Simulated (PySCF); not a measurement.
**C6H6 (benzene) at 6 levels**

We compute a comparison of 6 runs (B2PLYP/def2-SVP, BHLYP/def2-SVP, CAM-B3LYP/def2-SVP, PBE0/def2-SVP, wB97M-V/def2-SVP, wB97X/def2-SVP) of C6H6 (benzene). The job is set up through a Python script.

The results are computed with PySCF 2.14.0.

1 further run of the same task is left out (set aside as unsound or not needed).

**Experimental background.**

Benzene is a planar hexagonal ring of six equivalent C–H units, held together by $\sigma$ bonds and a delocalised $\pi$ system of six electrons. In laser-induced electron diffraction on the vapour, the fitted C–C length falls from 152 to 143 pm and the C–H length grows from 113 to 126 pm as the momentum of the returning electron is raised from 1.9 to 2.1 a.u. [6]. These depend strongly on the momentum chosen and all exceed the usual 139 and 109 pm, so they are a poor test of a calculated geometry.

Removing the most weakly bound $\pi$ electron takes $9.242 \pm 0.01$ eV by photoionization mass spectrometry, the mean of three determinations [4]. Rydberg series in high-resolution absorption, quoted from earlier work, converge to $9.247 \pm 0.002$ eV [4]. The two agree within their uncertainties. For $\mathrm{C_6D_6}$ the corresponding values are $9.245 \pm 0.01$ and $9.251 \pm 0.002$ eV [4]. The small rise on deuteration in the Rydberg limits suggests that the cation has the lower zero-point energy, which would put the adiabatic energy between static minima slightly above the measured one. A second ionization threshold appears at 11.53 eV in $\mathrm{C_6H_6}$ and 11.59 eV in $\mathrm{C_6D_6}$, with a suggested assignment to an $a_{2u}$ $\pi$ electron [4]; it is now generally ascribed to the $e_{2g}$ $\sigma$ level.

The lowest $\pi\to\pi^*$ singlet, $^1B_{2u}$, is forbidden by symmetry and gains intensity through the ring mode $\nu_6$. Its $6_0^1$ band lies at 38636.47 cm$^{-1}$ for single molecules in helium nanodroplets at 0.38 K, read from the zero-phonon line [1]. In multiphoton ionization of trace vapour under ambient conditions the same band peaks at 259.00 nm, and the hot band $6_1^0$ at 266.80 nm [2]. None of these is the electronic origin or a vertical energy. One quantum of $\nu_1$ added to the $\nu_6$ level of this excited state measures 924.26 cm$^{-1}$ in the droplets, against a quoted gas-phase value of 923.538 cm$^{-1}$ [1].

The higher singlets were measured by vacuum-ultraviolet absorption in $\mathrm{CO_2}$ ice (1:100) deposited at 20 K. The $6_0^1$ band of $^1B_{1u}$ is at 5.99 eV, compared with 6.07 eV quoted for the gas, and its combination with $\nu_1$ is at 6.10 eV in the ice [3]. The intense $^1E_{1u}$ band peaks at 6.77 eV in the ice and at a quoted 6.97 eV in the gas [3]. For the free molecule the gas values are the ones to compare.

Infrared bands of benzene in porous amorphous water ice (1:70), deposited at 20 K, lie at 692 (broad), 1038 and 1479 cm$^{-1}$ [5]. The first, the out-of-plane C–H bend, is above its gas-phase position of roughly 670 cm$^{-1}$. Bands at 3016 and 3039 cm$^{-1}$ weaken as hydrogen atoms consume the benzene [5]; they fall in the C–H stretching region, where the ice itself absorbs strongly, and the lower one is unusually low for benzene.

Sources

[1] "UV spectra of benzene isotopomers and dimers in helium nanodroplets" (2004, arXiv:physics/0407122)
[2] "Sub-PPB Detection with Gas-Phase Multiphoton Electron Extraction Spectroscopy under Ambient Conditions" (2024, doi:10.3390/s24072040)
[3] "VUV spectroscopy of an electron irradiated benzene : carbon dioxide interstellar ice analogue" (2019, doi:10.1039/c9ra00462a)
[4] "Mass Spectrometric Study of Photoionization. I. Apparatus and Initial Observations on Acetylene, Acetylene-d2, Benzene, and Benzene-d6" (1964, doi:10.6028/jres.068A.040)
[5] "Penetration of Non-energetic Hydrogen Atoms into Amorphous Solid Water and their Reaction with Embedded Benzene and Naphthalene" (2022, arXiv:2205.15472)
[6] "Extracting conformational structure information of benzene molecules via laser-induced electron diffraction" (2016, doi:10.1063/1.4952602)

This is context; the session makes no direct comparison.

### 1 The structure to begin with

C6H6 has 12 atoms, charge 0, and is taken as a singlet. SMILES: `c1ccccc1`. The C5–H11 distance was set to 2.377 Å, away from the relaxed value. At this shape a bond of the SMILES string is far longer than usual.

Bond lengths: C1–C2 1.385 Å, C2–C3 1.384 Å, C3–C4 1.385 Å, C4–C5 1.385 Å, C1–C6 1.385 Å, C5–C6 1.384 Å, C1–H7 1.080 Å, C2–H8 1.081 Å, C3–H9 1.080 Å, C4–H10 1.080 Å, C6–H12 1.081 Å. Some angles: C1–C2–C3 120.0°, C2–C1–C6 120.0°, C2–C3–C4 120.0°, C3–C4–C5 120.0°, C4–C5–C6 120.0°, C1–C6–C5 120.0°, C1–C2–H8 120.0°, C3–C2–H8 120.0°, C2–C1–H7 120.0°, C6–C1–H7 120.0°.

### 2 The energy at B2PLYP/def2-SVP (run 1)

Contents of job.py:

```python
from pyscf import gto, dft, mp

mol = gto.Mole()
mol.atom = '''
C       -0.519627      -1.775376       1.404433
C        0.722413      -1.632976       2.000063
C        1.590653      -0.646976       1.563343
C        1.217223       0.196824       0.531043
C       -0.024367       0.053964      -0.065047
C       -0.892607      -0.932076       0.371583
H       -1.196507      -2.545706       1.744573
H        1.013373      -2.291566       2.805793
H        2.559963      -0.536206       2.027713
H        1.894593       0.966204       0.189783
H       -0.664250       1.501720      -1.838640
H       -1.861597      -1.044256      -0.093217
'''
mol.basis = 'def2-svp'
mol.verbose = 3
mol.max_memory = 1860
mol.build()

myscf = dft.RKS(mol)
myscf.xc = '0.53*HF + 0.47*B88, 0.73*LYP'
myscf.grids.level = 5
myscf.conv_tol = 1e-10
myscf.kernel()
if not myscf.converged:
    myscf = myscf.newton().run(myscf.mo_coeff, myscf.mo_occ)

pt = mp.MP2(myscf, frozen=6).run()
e_final = myscf.e_tot + 0.27 * pt.e_corr
print('PT2 part  %.8f' % (0.27 * pt.e_corr))
print('E = %.10f Eh' % e_final)
```

On the command line:

```bash
$ OMP_NUM_THREADS=1 python job.py
```

Standard output:

```text
converged SCF energy = -231.359789658145
E(RMP2) = -232.380022689403  E_corr = -1.02023303125768
E(SCS-RMP2) = -232.36090993399  E_corr = -1.00112027584447
PT2 part  -0.27546292
E = -231.6352525766 Eh
```

It took 37 s on 1 thread of Intel Xeon at 2.70GHz, shared host; peak memory 0.62 GiB.

### 3 A single-point energy at BHLYP/def2-SVP (run 2)

Contents of job.py:

```python
from pyscf import gto, dft

mol = gto.Mole()
mol.atom = '''
C     -0.981953    -3.354974     2.653994
C      1.365163    -3.085877     3.779571
C      3.005899    -1.222607     2.954290
C      2.300218     0.371943     1.003526
C     -0.046047     0.101977    -0.122921
C     -1.686783    -1.761368     0.702190
H     -2.261071    -4.810687     3.296765
H      1.914997    -4.330432     5.302180
H      4.837629    -1.013282     3.831822
H      3.580262     1.825861     0.358638
H     -1.255251     2.837840    -3.474526
H     -3.517908    -1.973358    -0.176155
'''
mol.spin = 0
mol.basis = 'def2-svp'
mol.max_memory = 1860
mol.verbose = 4
mol.unit = 'bohr'
mol.charge = 0
mol.build()

mf = dft.RKS(mol)
mf.xc = 'bhandhlyp'
mf.grids.level = 5
mf.conv_tol = 1e-10
mf.kernel()
if not mf.converged:
    mf = mf.newton().run(mf.mo_coeff, mf.mo_occ)

e_tot = mf.e_tot
print('E(%s) = %.9f' % ('BHLYP', e_tot))
```

On the command line:

```bash
$ OMP_NUM_THREADS=1 python job.py
```

Standard output:

```text
PySCF version 2.14.0

[... 84 lines left out ...]
converged SCF energy = -231.734345111019
E(BHLYP) = -231.734345111
```

Wall time 50 s (1 thread of Intel Xeon at 2.70GHz, shared host); peak memory 0.62 GiB.

Runs 3 to 5 aren't shown in full; the table further down has their settings and results.

### 4 A single-point energy at wB97X/def2-SVP (run 6)

Contents of calc.py:

```python
from pyscf import gto, dft

mol = gto.M(
    atom='''
C   -0.519627  -1.775376   1.404433
C    0.722413  -1.632976   2.000063
C    1.590653  -0.646976   1.563343
C    1.217223   0.196824   0.531043
C   -0.024367   0.053964  -0.065047
C   -0.892607  -0.932076   0.371583
H   -1.196507  -2.545706   1.744573
H    1.013373  -2.291566   2.805793
H    2.559963  -0.536206   2.027713
H    1.894593   0.966204   0.189783
H   -0.664250   1.501720  -1.838640
H   -1.861597  -1.044256  -0.093217
''',
    max_memory=1860,
    spin=0,
    basis='def2-svp',
    verbose=4,
)

myscf = dft.RKS(mol)
myscf.xc = 'wb97x'
myscf.grids.level = 5
myscf.conv_tol = 1e-10
myscf.kernel()
if not myscf.converged:
    myscf = myscf.newton().run(myscf.mo_coeff, myscf.mo_occ)

etot = myscf.e_tot
print('E(%s) = %.9f' % ('WB97X', etot))
```

On the command line:

```bash
$ OMP_NUM_THREADS=1 python calc.py
```

Standard output:

```text
PySCF version 2.14.0

[... 81 lines left out ...]
converged SCF energy = -231.817808663579
E(WB97X) = -231.817808664
```

Run time: 64 s. Hardware: 1 thread of Intel Xeon at 2.70GHz, shared host; peak memory 0.62 GiB.

### 5 Overview of the runs

| run | level | frozen core orbitals | nlc grid | energy (Eh) | dipole moment (D) | HOMO energy (eV) | LUMO energy (eV) | wall time |
| --- | --- | --- | --- | --- | --- | --- | --- | --- |
| 1 | B2PLYP/def2-SVP | 6 | – | -231.635253 | 2.02 | -8.06 | -1.89 | 37 s |
| 2 | BHLYP/def2-SVP | – | – | -231.734345 | 1.94 | -8.15 | -2.20 | 50 s |
| 3 | CAM-B3LYP/def2-SVP | – | – | -231.748780 | 1.83 | -8.52 | -2.03 | 58 s |
| 4 | PBE0/def2-SVP | – | – | -231.613719 | 1.80 | -7.32 | -3.14 | 46 s |
| 5 | wB97M-V/def2-SVP | – | 1 | -231.779778 | 1.69 | -9.26 | -1.14 | 4.6 min |
| 6 | wB97X/def2-SVP | – | – | -231.817809 | 1.85 | -9.48 | -1.08 | 64 s |

### 6 What came out

```
            quantity          value
 run 6: total energy  -231.81781 Eh
run 6: dipole moment         1.85 D
  run 6: HOMO energy       -9.48 eV
  run 6: LUMO energy       -1.08 eV
run 6: HOMO–LUMO gap        8.41 eV
```

In words: The dipole moment (its size) runs from 1.69 D (wB97M-V/def2-SVP) to 2.02 D (B2PLYP/def2-SVP). A double hybrid's value is that of its SCF part. The HOMO–LUMO gap runs from 4.18 eV (PBE0/def2-SVP) to 8.41 eV (wB97X/def2-SVP). Totals of different functionals can't be ranked against each other. In runs 1, 2, 3, 4, 5, 6 a closed-shell determinant meets a far-stretched bond, which it describes badly. All runs together took 8.8 min, the longest 4.6 min.
